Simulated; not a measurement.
# NaO+ (triplet): one geometry, many settings at distance O1–Na2 = 3.477 Å

Aim: run NaO+ (triplet) at one geometry under a spread of methods and options, and see what each costs and gives.

Method: the settings change from run to run; program: unnamed code, Gaussian basis.

79 further runs of the same task are left out: 65 for a known fault of the program, 11 that didn't finish, 3 set aside as unsound or not needed. Runs told in other sessions of the task aren't counted.

### Step 1. The geometry

The geometry derives from a PBE0/def2-TZVP stationary point (not a proven minimum). One bond is set to the value named and the two fragments are kept rigid.

2 atoms, charge 1, spin multiplicity 3.

Atoms are counted from 1 here; the program's logs count them from 0.

No contacts short enough for the rule that draws bonds.

### Step 2. CASCI(4,3)/def2-SVPD

Contents of in.yaml:

```yaml
crystal:
  periodic: [false, false, false]
  atoms:
    - {symbol: O, position_ang: [0.000000, 0.000000, 0.000000]}
    - {symbol: Na, position_ang: [0.000000, 0.000000, 3.477000]}
basis:
  gaussian: {orbitals: def2-SVPD}
total_charge: 1
magnetization: {spin_polarized: false, initial_magnetization: 2}
correlation: {active_space: {window: {electrons: 4, orbitals: 3}, fixed_orbitals: true}}
```

Started as:

```bash
> dft run in.yaml --threads 1 --pin off --events-out ev --progress --plain --max-ram 2393MiB
```

Log:

```text
Functional definition: HF
  name "HF"
  cite "Fock, Z. Phys. 61, 126 (1930) doi:10.1007/BF01340294"
  parent pbe
  exchange = exact_x
  correlation = 0
380 factors; integrals over basis functions are off by at most 8.6e-4 eV
mean field evaluation 1: about -6429.7225 eV, gradient 2.5e1 eV
mean field evaluation 2: about -6429.7762 eV, gradient 2.4e1 eV
mean field evaluation 4: about -6431.0336 eV, gradient 1.8e0 eV
mean field evaluation 8: about -6431.0577 eV, gradient 1.6e-1 eV
mean field evaluation 16: about -6430.7401 eV, gradient 6.1e0 eV
mean field evaluation 32: about -6431.0437 eV, gradient 7.4e-1 eV
mean field evaluation 64: about -6430.9142 eV, gradient 1.4e-1 eV
mean field -6431.05804376 eV, -236.3370239806 hartree, gradient 1.1e-6 eV, S^2 2.000000; 9 other end points of the search recorded, 0 dependent functions left out
reference -6431.05804376 eV, -236.3370239806 hartree; 10, 8 occupied and 31, 33 virtual orbitals, 380 factors
state -6431.05804376 eV, -236.3370239806 hartree
Total energy: -6431.05804376 eV, -236.3370239806 hartree
```

Run time: 0.45 s. Hardware: 1 thread of Intel Xeon at 2.60GHz, shared host.

From the report: 2 determinants; active occupations 2.00, 1.00, 1.00. With so small a space the active step adds no correlation: the energy is the mean field's.

### Step 3. BCCD on ROHF/cc-pVDZ

Contents of in.yaml:

```yaml
crystal:
  periodic: [false, false, false]
  atoms:
    - {symbol: O, position_ang: [0.000000, 0.000000, 0.000000]}
    - {symbol: Na, position_ang: [0.000000, 0.000000, 3.477000]}
basis:
  gaussian: {orbitals: cc-pVDZ}
total_charge: 1
magnetization: {spin_polarized: false, initial_magnetization: 2}
correlation: {method: bccd, electrons: outside_noble_gas}
output: {forces: true}
```

Same command.

Log, cut to the lines that bear on the results:

```text
Functional definition: HF
  name "HF"
  cite "Fock, Z. Phys. 61, 126 (1930) doi:10.1007/BF01340294"
  parent pbe
[...]
294 factors; integrals over basis functions are off by at most 8.4e-4 eV
[...]
mean field -6434.55257357 eV, -236.4654455822 hartree, gradient 1.1e-6 eV, S^2 2.000000; 7 other end points of the search recorded, 0 dependent functions left out
[...]
determinant -6434.55257357 eV, -236.4654455822 hartree, with singles and doubles -6437.89206437 eV, -236.5881696058 hartree
determinant -6434.38069732 eV, -236.4591292467 hartree, with singles and doubles -6437.69498963 eV, -236.5809272426 hartree
determinant -6434.55257357 eV, -236.4654455822 hartree, with singles and doubles -6437.91870613 eV, -236.5891486722 hartree
determinant -6434.38069732 eV, -236.4591292467 hartree, with singles and doubles -6437.71486801 eV, -236.5816577594 hartree
6 core orbitals not correlated: weight in the atoms' cores, before any rotation towards them, 1.000 or more for the frozen orbitals, at most 0.000 for the correlated occupied ones
reference -6434.55257357 eV, -236.4654455822 hartree; 4, 2 occupied and 22, 24 virtual orbitals, 294 factors
second order -2.84563730 eV of doubles, -0.09721323 eV of singles
cycle   1  -3.36621647 eV  change   -8.4e-5 eV  update   2.5e-3
[...]
cycle  13  -3.36535546 eV  change    2.2e-8 eV  update   4.0e-8
[...]
Total energy: -6437.91792903 eV, -236.5891201142 hartree
Atom 0 at     0.000000     0.000000     0.000000 Å, force    -0.000000     0.000000     0.202602 eV/Å
Atom 1 at     0.000000     0.000000     3.477000 Å, force    -0.000000    -0.000000    -0.202602 eV/Å
Dipole moment:     0.000000    -0.000000     1.380437 e Å
```

Run time: 1.5 s. Hardware: 1 thread of Intel Xeon at 2.60GHz, shared host.

From the report: correlation -3.3654 eV; largest double amplitude 0.05.

### Step 4. CCSD on ROHF/cc-pVDZ

in.yaml, as its differences from that of step 3:

```diff
@@ -9,3 +9,2 @@
 magnetization: {spin_polarized: false, initial_magnetization: 2}
-correlation: {method: bccd, electrons: outside_noble_gas}
-output: {forces: true}
+correlation: {method: ccsd, electrons: all, diis_vectors: 2}
```

Launched as before.

Log, cut to the lines that bear on the results:

```text
Functional definition: HF
  name "HF"
  cite "Fock, Z. Phys. 61, 126 (1930) doi:10.1007/BF01340294"
  parent pbe
[...]
294 factors; integrals over basis functions are off by at most 8.4e-4 eV
[...]
mean field -6434.55257357 eV, -236.4654455822 hartree, gradient 1.1e-6 eV, S^2 2.000000; 7 other end points of the search recorded, 0 dependent functions left out
[...]
determinant -6434.55257357 eV, -236.4654455822 hartree, with singles and doubles -6437.96126949 eV, -236.5907128469 hartree
determinant -6434.38069732 eV, -236.4591292467 hartree, with singles and doubles -6437.76417838 eV, -236.5834698821 hartree
determinant -6434.55257357 eV, -236.4654455822 hartree, with singles and doubles -6437.98655053 eV, -236.5916419081 hartree
determinant -6434.38069732 eV, -236.4591292467 hartree, with singles and doubles -6437.78272693 eV, -236.5841515287 hartree
reference -6434.55257357 eV, -236.4654455822 hartree; 10, 8 occupied and 22, 24 virtual orbitals, 294 factors
second order -2.91853693 eV of doubles, -0.09882710 eV of singles
cycle   1  -3.43397690 eV  change    6.2e-8 eV  update   2.5e-6
Total energy: -6437.98655047 eV, -236.5916419058 hartree
```

Wall time 1.4 s (1 thread of Intel Xeon at 2.60GHz, shared host).

From the report: correlation -3.4340 eV; T1 0.009; largest double amplitude 0.05.

### Step 5. NEVPT2(4,4)/def2-mTZVP

Contents of in.yaml:

```yaml
crystal:
  periodic: [false, false, false]
  atoms:
    - {symbol: O, position_ang: [0.000000, 0.000000, 0.000000]}
    - {symbol: Na, position_ang: [0.000000, 0.000000, 3.477000]}
basis:
  gaussian: {orbitals: def2-mTZVP}
total_charge: 1
magnetization: {spin_polarized: false, initial_magnetization: 2}
hamiltonian: {pseudopotentials: {relativity: none}}
correlation: {method: sc_nevpt2, electrons: valence, active_space: {window: {electrons: 4, orbitals: 4}, states: [{multiplicity: 3, weights: [1, 1]}, {multiplicity: 5, weights: [1]}], root: 0}}
accuracy: high
scf: {lower_state_search: full}
```

Same command.

Log, cut to the lines that bear on the results:

```text
Functional definition: HF
  name "HF"
  cite "Fock, Z. Phys. 61, 126 (1930) doi:10.1007/BF01340294"
  parent pbe
[...]
617 factors; integrals over basis functions are off by at most 5.8e-9 eV
[...]
mean field -6435.05373374 eV, -236.4838628787 hartree, gradient 1.2e-8 eV, S^2 2.000000; 11 other end points of the search recorded, 0 dependent functions left out
reference -6435.05373374 eV, -236.4838628787 hartree; 10, 8 occupied and 28, 30 virtual orbitals, 617 factors
state -6434.83641277 eV, -236.4758764805 hartree
state -6434.61845689 eV, -236.4678667498 hartree
state -6434.83641277 eV, -236.4758764805 hartree; corrected -6440.19561676 eV, -236.6728235947 hartree
state -6434.61845689 eV, -236.4678667498 hartree; corrected -6440.00509951 eV, -236.6658222149 hartree
state -6427.13746340 eV, -236.1929453097 hartree
state -6427.13746340 eV, -236.1929453097 hartree; corrected -6432.49041404 eV, -236.3896626175 hartree
Total energy: -6440.19561676 eV, -236.6728235947 hartree
```

It took 1.2 s on 1 thread of Intel Xeon at 2.60GHz, shared host.

From the report: 20 determinants; active occupations (of the averaged states) 1.33, 1.33, 1.00, 0.33.

### Step 6. MRCISD+Q(4,8)/cc-pVDZ

Contents of in.yaml:

```yaml
crystal:
  periodic: [false, false, false]
  atoms:
    - {symbol: O, position_ang: [0.000000, 0.000000, 0.000000]}
    - {symbol: Na, position_ang: [0.000000, 0.000000, 3.477000]}
basis:
  gaussian: {orbitals: cc-pVDZ}
total_charge: 1
magnetization: {spin_polarized: false, initial_magnetization: 2}
hamiltonian: {pseudopotentials: {relativity: scalar}}
correlation: {method: fic_mrcisd_q, electrons: outside_noble_gas, active_space: {window: {electrons: 4, orbitals: 8}}}
```

The command is unchanged.

Log, cut to the lines that bear on the results:

```text
Functional definition: HF
  name "HF"
  cite "Fock, Z. Phys. 61, 126 (1930) doi:10.1007/BF01340294"
  parent pbe
[...]
294 factors; integrals over basis functions are off by at most 8.4e-4 eV
[...]
mean field -6441.11247699 eV, -236.7065175865 hartree, gradient 1.1e-6 eV, S^2 2.000000; 7 other end points of the search recorded, 0 dependent functions left out
reference -6441.11247699 eV, -236.7065175865 hartree; 10, 8 occupied and 22, 24 virtual orbitals, 294 factors
state -6442.36755859 eV, -236.7526409848 hartree
contracted CI cycle   1: correlation 0.00000000 eV, 0.0000000000 hartree, residual 1.58e1 eV
contracted CI cycle   2: correlation -2.04027221 eV, -0.0749786208 hartree, residual 2.46e0 eV
contracted CI cycle   3: correlation -2.10154787 eV, -0.0772304598 hartree, residual 6.00e-1 eV
contracted CI cycle   4: correlation -2.10640380 eV, -0.0774089121 hartree, residual 2.66e-1 eV
contracted CI cycle   5: correlation -2.10766033 eV, -0.0774550884 hartree, residual 1.36e-1 eV
contracted CI cycle   6: correlation -2.10792745 eV, -0.0774649050 hartree, residual 5.17e-2 eV
contracted CI cycle   7: correlation -2.10796537 eV, -0.0774662984 hartree, residual 1.99e-2 eV
contracted CI cycle   8: correlation -2.10797108 eV, -0.0774665084 hartree, residual 8.03e-3 eV
contracted CI cycle   9: correlation -2.10797192 eV, -0.0774665392 hartree, residual 3.13e-3 eV
contracted CI cycle  10: correlation -2.10797204 eV, -0.0774665436 hartree, residual 1.25e-3 eV
contracted CI cycle  11: correlation -2.10797206 eV, -0.0774665444 hartree, residual 5.16e-4 eV
state -6442.36755859 eV, -236.7526409848 hartree; corrected -6444.51914469 eV, -236.8317103153 hartree
Total energy: -6444.51914469 eV, -236.8317103153 hartree
Relativity: scalar
```

Wall time 4.7 s (1 thread of Intel Xeon at 2.60GHz, shared host).

From the report: 198 determinants; active occupations 1.98, 1.00, 1.00, 0.01, 0.00, 0.00, 0.00, 0.00.

### Step 7. NEVPT2(4,8)/cc-pVDZ

Contents of in.yaml:

```yaml
crystal:
  periodic: [false, false, false]
  atoms:
    - {symbol: O, position_ang: [0.000000, 0.000000, 0.000000]}
    - {symbol: Na, position_ang: [0.000000, 0.000000, 3.477000]}
basis:
  gaussian: {orbitals: cc-pVDZ}
total_charge: 1
magnetization: {spin_polarized: false, initial_magnetization: 2}
correlation: {method: sc_nevpt2, electrons: all, active_space: {window: {electrons: 4, orbitals: 8}}}
accuracy: high
scf: {lower_state_search: light}
output: {forces: true}
```

Same command.

Log, cut to the lines that bear on the results:

```text
Functional definition: HF
  name "HF"
  cite "Fock, Z. Phys. 61, 126 (1930) doi:10.1007/BF01340294"
  parent pbe
[...]
560 factors; integrals over basis functions are off by at most 3.0e-9 eV
[...]
mean field -6434.55257461 eV, -236.4654456204 hartree, gradient 1.1e-8 eV, S^2 2.000000; 9 other end points of the search recorded, 0 dependent functions left out
reference -6434.55257461 eV, -236.4654456204 hartree; 10, 8 occupied and 22, 24 virtual orbitals, 560 factors
state -6435.80800595 eV, -236.5115818712 hartree
state -6435.80800595 eV, -236.5115818712 hartree; corrected -6437.67927731 eV, -236.5803498252 hartree
[...]
Total energy: -6437.67927731 eV, -236.5803498252 hartree
Atom 0 at     0.000000     0.000000     0.000000 Å, force    -0.000000     0.000000     0.194355 eV/Å
Atom 1 at     0.000000     0.000000     3.477000 Å, force     0.000000    -0.000000    -0.194355 eV/Å
Dipole moment:    -0.000000     0.000000     1.391326 e Å
```

Run time: 6.5 s. Hardware: 1 thread of Intel Xeon at 2.60GHz, shared host.

From the report: 198 determinants; active occupations 1.98, 1.00, 1.00, 0.01, 0.00, 0.00, 0.00, 0.00.

### Step 8. CASSCF(2,3)/6-31G

Contents of in.yaml:

```yaml
crystal:
  periodic: [false, false, false]
  atoms:
    - {symbol: O, position_ang: [0.000000, 0.000000, 0.000000]}
    - {symbol: Na, position_ang: [0.000000, 0.000000, 3.477000]}
basis:
  gaussian: {orbitals: 6-31G, point_charges: [{charge: 0.50, position_ang: [3.096, 0.763, -0.316]}]}
total_charge: 1
magnetization: {spin_polarized: false, initial_magnetization: 2}
hamiltonian: {pseudopotentials: {relativity: scalar}}
correlation: {active_space: {window: {electrons: 2, orbitals: 3}}}
```

Launched as before.

Log:

```text
Functional definition: HF
  name "HF"
  cite "Fock, Z. Phys. 61, 126 (1930) doi:10.1007/BF01340294"
  parent pbe
  exchange = exact_x
  correlation = 0
207 factors; integrals over basis functions are off by at most 4.7e-4 eV
mean field evaluation 1: about -6437.8124 eV, gradient 2.3e1 eV
mean field evaluation 2: about -6437.8310 eV, gradient 2.3e1 eV
mean field evaluation 4: about -6438.9887 eV, gradient 1.5e0 eV
mean field evaluation 8: about -6439.0024 eV, gradient 9.7e-2 eV
mean field evaluation 16: about -6439.0164 eV, gradient 1.2e-1 eV
mean field evaluation 32: about -6439.0054 eV, gradient 1.8e-1 eV
mean field evaluation 64: about -6438.8809 eV, gradient 6.2e-4 eV
mean field evaluation 96: about -6439.0281 eV, gradient 2.1e-1 eV
mean field -6439.03247076 eV, -236.6300787674 hartree, gradient 1.5e-6 eV, S^2 2.000000; 10 other end points of the search recorded, 0 dependent functions left out
reference -6439.03247076 eV, -236.6300787674 hartree; 10, 8 occupied and 12, 14 virtual orbitals, 207 factors
state -6439.03247076 eV, -236.6300787674 hartree
Total energy: -6439.03247076 eV, -236.6300787674 hartree
Relativity: scalar
```

It took 0.39 s on 1 thread of Intel Xeon at 2.60GHz, shared host.

From the report: 9 determinants; active occupations 1.00, 1.00, 0.00. With so small a space the active step adds no correlation: the energy is the mean field's.

### Step 9. HF (UHF)/aug-cc-pVDZ

Contents of in.yaml:

```yaml
crystal:
  periodic: [false, false, false]
  atoms:
    - {symbol: O, position_ang: [0.000000, 0.000000, 0.000000]}
    - {symbol: Na, position_ang: [0.000000, 0.000000, 3.477000]}
basis:
  gaussian: {orbitals: aug-cc-pVDZ}
total_charge: 1
magnetization: {spin_polarized: true, initial_magnetization: 2}
hamiltonian: {xc: hf, pseudopotentials: {relativity: scalar}}
output: {orbitals: {seedname: orbitals}}
```

Same command.

Log:

```text
Functional definition: HF
  name "HF"
  cite "Fock, Z. Phys. 61, 126 (1930) doi:10.1007/BF01340294"
  parent pbe
  exchange = exact_x
  correlation = 0
472 factors; integrals over basis functions are off by at most 2.5e-4 eV
mean field evaluation 1: about -6439.6667 eV, gradient 2.1e1 eV
mean field evaluation 2: about -6439.6906 eV, gradient 2.1e1 eV
mean field evaluation 4: about -6441.3052 eV, gradient 5.7e-1 eV
mean field evaluation 8: about -6441.3140 eV, gradient 1.3e-4 eV
mean field evaluation 16: about -6441.1374 eV, gradient 5.3e0 eV
mean field evaluation 32: about -6441.1605 eV, gradient 2.2e-2 eV
mean field evaluation 64: about -6441.2210 eV, gradient 2.2e0 eV
mean field -6441.31403169 eV, -236.7139245851 hartree, gradient 6.1e-6 eV, S^2 2.009387; 3 other end points of the search recorded, 0 dependent functions left out
reference -6441.31403169 eV, -236.7139245851 hartree; 10, 8 occupied and 40, 42 virtual orbitals, 472 factors
Total energy: -6441.31403169 eV, -236.7139245851 hartree
Relativity: scalar
```

Run time: 0.72 s. Hardware: 1 thread of Intel Xeon at 2.60GHz, shared host.

From the report: ⟨S²⟩ of the determinant 2.009 (pure triplet: 2.00).

### Step 10. BCCD(T)/cc-pVDZ

Contents of in.yaml:

```yaml
crystal:
  periodic: [false, false, false]
  atoms:
    - {symbol: O, position_ang: [0.000000, 0.000000, 0.000000]}
    - {symbol: Na, position_ang: [0.000000, 0.000000, 3.477000]}
basis:
  gaussian: {orbitals: cc-pVDZ}
total_charge: 1
magnetization: {spin_polarized: true, initial_magnetization: 2}
hamiltonian: {xc: {name: r2SCAN}}
correlation: {method: bccd_t, electrons: valence}
```

Launched as before.

Log, cut to the lines that bear on the results:

```text
Functional definition: r2SCAN
  name "r2SCAN"
  cite "Furness, Kaplan, Ning, Perdew & Sun, J. Phys. Chem. Lett. 11, 8208 (2020) doi:10.1021/acs.jpclett.0c02405"
  cite "Furness, Kaplan, Ning, Perdew & Sun, J. Phys. Chem. Lett. 11, 9248 (2020) doi:10.1021/acs.jpclett.0c03077"
  parent r2scan
[...]
294 factors; integrals over basis functions are off by at most 8.4e-4 eV
[...]
mean field -6451.75193828 eV, -237.0975105773 hartree, gradient 1.4e-6 eV, S^2 2.005146; 4 other end points of the search recorded, 0 dependent functions left out
2 core orbitals not correlated: weight in the atoms' cores, before any rotation towards them, 1.000 or more for the frozen orbitals, at most 0.000 for the correlated occupied ones
reference -6434.63592722 eV, -236.4685087726 hartree; 8, 6 occupied and 22, 24 virtual orbitals, 294 factors
second order -2.86928435 eV of doubles, -0.03495501 eV of singles
cycle   1  -3.21260559 eV  change   -3.1e-1 eV  update   2.6e-2
[...]
cycle  10  -3.29547816 eV  change    5.9e-6 eV  update   1.6e-5
perturbative correction -0.02667878 eV, -0.0009804271 hartree
Total energy: -6437.95808417 eV, -236.5905957884 hartree
```

Run time: 6 s. Hardware: 1 thread of Intel Xeon at 2.60GHz, shared host.

From the report: ⟨S²⟩ of the determinant 2.005 (pure triplet: 2.00); correlation -3.3222 eV; largest double amplitude 0.05.

### Step 11. The runs in one table

Where basis and cores are those of an earlier FCI/cc-pVDZ run (-6437.9499 eV), and the records show the same count of frozen orbitals and kind of state, the miss against it is given; a blank cell means that this couldn't be shown.

```tsv
level	correlated	functions	energy (eV)	from FCI (meV)	time
CASCI(4,3)/def2-SVPD		41	-6431.0580		0.45 s
BCCD on ROHF/cc-pVDZ	outside noble gas	32	-6437.9179	32.0	1.5 s
CCSD on ROHF/cc-pVDZ	all	32	-6437.9866		1.4 s
NEVPT2(4,4)/def2-mTZVP (lowest root of an average)	valence	38	-6440.1956		1.2 s
MRCISD+Q(4,8)/cc-pVDZ (relativity set)	outside noble gas	32	-6444.5191		4.7 s
NEVPT2(4,8)/cc-pVDZ	all	32	-6437.6793		6.5 s
CASSCF(2,3)/6-31G (beside a point charge, relativity set)		22	-6439.0325		0.39 s
HF (UHF)/aug-cc-pVDZ (relativity set)		50	-6441.3140		0.72 s
BCCD(T)/cc-pVDZ (on r2SCAN orbitals)	valence	32	-6437.9581		6 s
```

### Step 12. Summary of results

| quantity | value |
| --- | --- |
| runs | 9 |
| quickest | CASSCF(2,3)/6-31G (beside a point charge, relativity set), 0.39 s |
| slowest | NEVPT2(4,8)/cc-pVDZ, 6.5 s |

Total energies in different bases, with other cores or another treatment of relativity can't be set against each other. NEVPT2(4,8)/cc-pVDZ took 17 times as long as CASSCF(2,3)/6-31G (beside a point charge, relativity set); the jobs differ in more than the method.
